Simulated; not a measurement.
**Question.** BaTiO3 (cubic perovskite, Pm-3m) is relaxed with PBE in a plane-wave PAW code. What lattice parameters of the conventional cell result?

**Answer.** a = 4.019 Å.

**Question.** Is it a metal or does it have a gap at this level?

**Answer.** A gap of 1.79 eV, indirect.

Measured, for comparison: gap (eV) 3.20 [temperature not stated; as given in Yu-ichiro Matsushita, Kazuma Nakamura, Atsushi Oshiyama, Physical Review B (2011), arXiv:1104.2769] against 1.79; a (Å) 4.001 [high temperature; as given in Yubo Zhang, Jianwei Sun, John P. Perdew et al., Physical review. B. (2017), arXiv:1702.04817] against 4.019. The calculation is for a static lattice.

This is a known high-temperature phase of the composition, computed here at zero pressure and temperature. Symmetry was held in the PBE relaxation; whether a distortion lowers the energy is not shown. No spin polarisation was allowed. Scalar-relativistic: spin–orbit coupling is off unless named, which matters more the heavier the elements.

Potentials: the earlier of the program's two PAW sets.
